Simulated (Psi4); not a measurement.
**HF/cc-pVTZ run of SiS (SMILES [Si-]#[S+])**

What is the vertical ionisation energy of SiS at HF/cc-pVTZ? 

Program for the calculation: Psi4 1.11.

**Experimental background.**

From NIST CCCBDB, for the gas: dipole moment 1.73 D.

How close the calculation comes is told below.

### Step 1. The structure to begin with

The species is SiS (2 atoms), meant as a singlet with charge 0. SMILES: `[Si-]#[S+]`. Geometry: the measured bond length.

Bond lengths: Si1–S2 1.929 Å.

### Step 2. The energy at HF/cc-pVTZ

job.json reads:

```json
{
 "schema_name": "qcschema_input",
 "schema_version": 1,
 "molecule": {
  "schema_name": "qcschema_molecule",
  "schema_version": 2,
  "symbols": ["Si", "S"],
  "geometry": [0.0, 0.0, 0.0, 0.0, 0.0, 3.6458883],
  "molecular_charge": 0,
  "molecular_multiplicity": 1,
  "fix_symmetry": "c1",
  "fix_com": true,
  "fix_orientation": true
 },
 "driver": "energy",
 "model": {
  "method": "hf",
  "basis": "cc-pVTZ"
 },
 "keywords": {
  "reference": "rhf",
  "puream": true,
  "e_convergence": 1e-09,
  "d_convergence": 1e-08,
  "scf_type": "pk"
 }
}
```

On the command line:

```
$ psi4 --qcschema job.json -n 1 --memory 1600MB
```

stdout:

```text
[...]
  Running in c1 symmetry.
[...]
  Nuclear repulsion =   61.439073709416711
[...]
  Multiplicity = 1
[...]
  Nalpha       = 15
  Nbeta        = 15
[...]
    Number of basis functions: 68
[...]
   @RHF iter   1:  -686.47469103257936   -5.84126e-01   3.56847e-03 ADIIS/DIIS
[...]
   @RHF iter  10:  -686.50649015150316   -7.73070e-12   6.12097e-09 DIIS
[...]
    Orbital Energies [Eh]
    ---------------------
    Doubly Occupied:
       1A    -91.937570     2A    -68.838636     3A     -8.941929
       4A     -6.622043     5A     -6.621347     6A     -6.621347
       7A     -6.183743     8A     -4.284427     9A     -4.284408
      10A     -4.284408    11A     -0.940980    12A     -0.572603
      13A     -0.389279    14A     -0.388315    15A     -0.388315
[...]
  @RHF Final Energy:  -686.50649015150316
   => Energetics <=
    Nuclear Repulsion Energy =             61.4390737094167108
    One-Electron Energy =               -1073.2924282408926047
    Two-Electron Energy =                 325.3468643799727147
    Total Energy =                       -686.5064901515031579
[...]
 Multipole Moments:
 ------------------------------------------------------------------------------------
     Multipole            Electronic (a.u.)      Nuclear  (a.u.)        Total (a.u.)
 ------------------------------------------------------------------------------------
 L = 1.  Multiply by 2.5417464519 to convert [e a0] to [Debye]
 Dipole X            :         -0.0000000            0.0000000           -0.0000000
 Dipole Y            :          0.0000000            0.0000000            0.0000000
 Dipole Z            :        -59.2316901           58.3342128           -0.8974773
 Magnitude           :                                                    0.8974773
[...]
```

The result, in JSON:

```text
{
 "driver": "energy",
 "model": {
  "method": "hf",
  "basis": "cc-pVTZ"
 },
 "success": true,
 "return_result": -686.5064901515032,
 "properties": {
  "calcinfo_nbasis": 68,
  "calcinfo_nmo": 68,
  "calcinfo_nalpha": 15,
  "calcinfo_nbeta": 15,
  "calcinfo_natom": 2,
  "nuclear_repulsion_energy": 61.43907370941671,
  "return_energy": -686.5064901515032,
  "scf_one_electron_energy": -1073.2924282408926,
  "scf_two_electron_energy": 325.3468643799727,
  "scf_dipole_moment": [-3.78898547056086e-15, 2.1679855758253173e-15, -0.8974773180362305],
  "scf_total_energy": -686.5064901515032,
  "scf_iterations": 10
 }
}
```

Run time: 9.3 s. Hardware: 1 thread of Intel Xeon Platinum 8259CL at 2.50GHz (Skylake/Cascade Lake), shared host; peak memory 0.42 GiB.

### Step 3. The doublet cation at the same level

job.py reads:

```python
import psi4

psi4.set_memory(1600000000)
psi4.set_num_threads(1)
psi4.set_output_file('run.log', False)

mol = psi4.geometry("""
1 2
Si     0.00000000     0.00000000     0.00000000
S      0.00000000     0.00000000     3.64588830
units au
symmetry c1
no_reorient
no_com
""")

psi4.set_options({
    'basis': 'cc-pVTZ',
    'reference': 'uhf',
    'puream': True,
    'e_convergence': 1e-09,
    'd_convergence': 1e-08,
    'scf_type': 'pk',
    'maxiter': 100,
})

result, w = psi4.energy('scf', return_wfn=True)
psi4.oeprop(w, 'MULLIKEN_CHARGES', 'MAYER_INDICES', 'WIBERG_LOWDIN_INDICES', title='SCF')
print(f'total energy {result:.8f} hartree = {result * 27.211386:.5f} eV')
for k, v in sorted(psi4.core.scalar_variables().items()):
    print(f'{k:45s} {v:18.10f}')
```

On the command line:

```
$ python job.py
```

run.log:

```text
[...]
  Running in c1 symmetry.
[...]
  Nuclear repulsion =   61.439073709416711
[...]
  Multiplicity = 2
[...]
  Nalpha       = 15
  Nbeta        = 14
[...]
    Number of basis functions: 68
[...]
   @UHF iter   1:  -686.06428691804865   -1.73722e-01   4.35574e-03 ADIIS/DIIS
[...]
   @UHF iter  17:  -686.15029180853605   -3.63798e-12   6.16179e-09 DIIS
[...]
   @S^2 Observed:                7.896146673E-01
[...]
    Orbital Energies [Eh]
    ---------------------
    Alpha Occupied:
       1A    -92.239265     2A    -69.165360     3A     -9.239083
       4A     -6.928805     5A     -6.916119     6A     -6.916119
       7A     -6.505430     8A     -4.612704     9A     -4.603218
      10A     -4.603218    11A     -1.240118    12A     -0.878694
      13A     -0.716435    14A     -0.653681    15A     -0.653681
    Alpha Virtual:
      16A     -0.225513    17A     -0.225513    18A     -0.081395
      19A      0.036435    20A      0.088632    21A      0.088632
      22A      0.089499    23A      0.089499    24A      0.097327
      25A      0.129023    26A      0.163731    27A      0.163731
[...]
  @UHF Final Energy:  -686.15029180853605
   => Energetics <=
    Nuclear Repulsion Energy =             61.4390737094167108
    One-Electron Energy =               -1064.4235228810821354
    Two-Electron Energy =                 316.8341573631293500
    Total Energy =                       -686.1502918085361671
  UHF NO Occupations:
  HONO-2 :   13  A 1.9983215
  HONO-1 :   14  A 1.9834725
[...]
 Multipole Moments:
 ------------------------------------------------------------------------------------
     Multipole            Electronic (a.u.)      Nuclear  (a.u.)        Total (a.u.)
 ------------------------------------------------------------------------------------
 L = 1.  Multiply by 2.5417464519 to convert [e a0] to [Debye]
 Dipole X            :          0.0000000            0.0000000            0.0000000
 Dipole Y            :         -0.0000000            0.0000000           -0.0000000
 Dipole Z            :        -58.0601131           58.3342128            0.2740997
 Magnitude           :                                                    0.2740997
[...]
  Mulliken Charges: (a.u.)
   Center  Symbol    Alpha    Beta     Spin     Total
       1    SI     6.82626  6.33700  0.48926  0.83675
       2     S     8.17374  7.66300  0.51074  0.16325
   Total alpha = 15.00000, Total beta = 14.00000, Total charge =  1.00000
  Mayer Bond Indices:
  Total Bond Index:
  Irrep: 1 Size: 2 x 2
                 1                   2
[...]
```

The script printed:

```text
total energy -686.15029181 hartree = -18671.10044 eV
CURRENT ENERGY                                   -686.1502918085
CURRENT REFERENCE ENERGY                         -686.1502918085
DD SOLVATION ENERGY                                 0.0000000000
HF KINETIC ENERGY                                 686.0848112464
HF POTENTIAL ENERGY                             -1372.2351030549
HF TOTAL ENERGY                                  -686.1502918085
HF VIRIAL RATIO                                     2.0000954409
NUCLEAR REPULSION ENERGY                           61.4390737094
ONE-ELECTRON ENERGY                             -1064.4235228811
PCM POLARIZATION ENERGY                             0.0000000000
PE ENERGY                                           0.0000000000
SCF ITERATION ENERGY                             -686.1502918085
SCF ITERATIONS                                     17.0000000000
SCF TOTAL ENERGY                                 -686.1502918085
TWO-ELECTRON ENERGY                               316.8341573631
```

Run time: 8.4 s. Hardware: 1 thread of Intel Xeon Platinum 8259CL at 2.50GHz (Skylake/Cascade Lake), shared host; peak memory 0.43 GiB.

### Step 4. Results

At HF/cc-pVTZ:

```
                                          quantity          value
                         singlet SiS: total energy  -686.50649 Eh
                        singlet SiS: dipole moment         2.28 D
                          singlet SiS: HOMO energy      -10.57 eV
                          singlet SiS: LUMO energy        0.75 eV
                        singlet SiS: HOMO–LUMO gap       11.32 eV
                      doublet cation: total energy  -686.15029 Eh
doublet cation: HOMO energy (highest over α and β)      -17.51 eV
 doublet cation: LUMO energy (lowest over α and β)       -8.84 eV
                              doublet cation: ⟨S²⟩          0.790
vertical ionisation energy (to the doublet cation)       9.693 eV
```

**Reading.** The vertical ionisation energy comes to 9.69 eV (935 kJ/mol). −ε(HOMO) before ionisation, 10.57 eV, is 0.87 eV above this ionisation energy. At HF/cc-pVTZ: Experiment gives 1.73 D for the dipole moment (NIST CCCBDB), so the computed value is 0.55 D (32 %) too high.
